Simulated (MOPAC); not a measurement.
Input file for MOPAC: PM6 on NH3 (SMILES N).

```
PM6 1SCF PRECISE CHARGE=0 THREADS=1
H3N

N     -0.08041426 1     0.07487242 1     3.46588478 1
H     -0.90296206 1    -0.51534139 1     3.40895810 1
H      0.61923088 1    -0.42665791 1     4.00085435 1
H     -0.33352035 1     0.90198183 1     3.99415276 1
```

The log:

```
*******************************************************************************
 **                                                                           **
 **                              MOPAC v23.2.5                                **
 **                                                                           **
 *******************************************************************************
 ** MOPAC's Digital Object Identifier: https://doi.org/10.5281/zenodo.6511958 **
 **                                                                           **
 ** Please cite the open-source release paper for use of this MOPAC version:  **
 ** J. E. Moussa and J. J. P. Stewart (2026)                                  **
 ** MOPAC: An open-source semiempirical molecular orbital program             **
 ** J. Open Source Softw., 11(119), 8025, https://doi.org/10.21105/joss.08025 **
 *******************************************************************************

                              PM6 CALCULATION RESULTS

 *******************************************************************************
 *  PM6        - The PM6 Hamiltonian to be used
 *
 *
 *
 *                 CHARGE ON SYSTEM = 0
 *
 *
 *
 *  PRECISE    - TIGHTER CRITERIA TO BE USED
 *  1SCF       - DO 1 SCF AND THEN STOP
 *  THREADS=1  - MULTI-THREADING NOT USED
 *  T=         - A TIME OF 172800.0 SECONDS REQUESTED
 *  DUMP=N     - RESTART FILE WRITTEN EVERY 7200.0 SECONDS REQUESTED
 *******************************************************************************
PM6 1SCF PRECISE CHARGE=0 THREADS=1
 H3N

   ATOM   CHEMICAL          X               Y               Z
  NUMBER   SYMBOL      (ANGSTROMS)     (ANGSTROMS)     (ANGSTROMS)

     1       N         -0.08041426  *   0.07487242  *   3.46588478  *
     2       H         -0.90296206  *  -0.51534139  *   3.40895810  *
     3       H          0.61923088  *  -0.42665791  *   4.00085435  *
     4       H         -0.33352035  *   0.90198183  *   3.99415276  *



          CARTESIAN COORDINATES

    NO.       ATOM           X           Y           Z

     1         N         -0.0804      0.0749      3.4659
     2         H         -0.9030     -0.5153      3.4090
     3         H          0.6192     -0.4267      4.0009
     4         H         -0.3335      0.9020      3.9942

 General Reference for PM6:
 "Optimization of Parameters for Semiempirical Methods V: Modification of NDDO Approximations
 and Application to 70 Elements", J. J. P. Stewart, J. Mol. Mod., 13, 1173-1213 (2007)
 URL: https://link.springer.com/article/10.1007/s00894-007-0233-4

           Empirical Formula: H3 N  =     4 atoms



      MOLECULAR POINT GROUP   :   C3v


      RHF CALCULATION, NO. OF DOUBLY OCCUPIED LEVELS = 4


 -------------------------------------------------------------------------------
 PM6 1SCF PRECISE CHARGE=0 THREADS=1
 H3N



     1SCF WAS SPECIFIED, SO BFGS WAS NOT USED
     SCF FIELD WAS ACHIEVED


                              PM6 CALCULATION
                                                       MOPAC v23.2.5 Linux




          FINAL HEAT OF FORMATION =         -3.07958 KCAL/MOL =     -12.88495 KJ/MOL


          COSMO AREA              =         47.74 SQUARE ANGSTROMS
          COSMO VOLUME            =         29.44 CUBIC ANGSTROMS

          IONIZATION POTENTIAL    =         10.112943 EV
          HOMO LUMO ENERGIES (EV) =        -10.113  4.341
          NO. OF FILLED LEVELS    =          4
          MOLECULAR WEIGHT        =         17.0304         POINT GROUP:  C3v

          MOLECULAR DIMENSIONS (Angstroms)

            Atom       Atom       Distance
            H     4    H     2     1.63570
            H     2    H     3     1.41608
            N     1    H     2     0.36879


          SCF CALCULATIONS        =          1





   ATOM   CHEMICAL          X               Y               Z
  NUMBER   SYMBOL      (ANGSTROMS)     (ANGSTROMS)     (ANGSTROMS)

     1       N         -0.08041426  *   0.07487242  *   3.46588478  *
     2       H         -0.90296206  *  -0.51534139  *   3.40895810  *
     3       H          0.61923088  *  -0.42665791  *   4.00085435  *
     4       H         -0.33352035  *   0.90198183  *   3.99415276  *

                             CARTESIAN COORDINATES

   1    N       -0.080414260     0.074872420     3.465884780
   2    H       -0.902962060    -0.515341390     3.408958100
   3    H        0.619230880    -0.426657910     4.000854350
   4    H       -0.333520350     0.901981830     3.994152760


           Empirical Formula: H3 N  =     4 atoms



      MOLECULAR POINT GROUP   :   C3v


                  EIGENVALUES
 -30.86227 -16.11612 -16.11557 -10.11294   4.34057   6.74376   6.74512


              NET ATOMIC CHARGES AND DIPOLE CONTRIBUTIONS

  ATOM NO.   TYPE          CHARGE      No. of ELECS.   s-Pop       p-Pop
    1          N          -0.597303        5.5973     1.59181     4.00549
    2          H           0.199180        0.8008     0.80082
    3          H           0.199056        0.8009     0.80094
    4          H           0.199067        0.8009     0.80093
 DIPOLE           X         Y         Z       TOTAL
 POINT-CHG.    -0.360    -0.253     0.962     1.058
 HYBRID        -0.413    -0.291     1.107     1.216
 SUM           -0.773    -0.544     2.069     2.274


          ATOMIC ORBITAL ELECTRON POPULATIONS

     Atom    s        px        py        pz
    1  N   1.59181   1.22751   1.19869   1.57929
    2  H   0.80082
    3  H   0.80094
    4  H   0.80093

 **********************
 *                    *
 * JOB ENDED NORMALLY *
 *                    *
 **********************




 == MOPAC DONE ==
```

The run finished.

Cost: about 0.020 core-seconds (a rough figure).
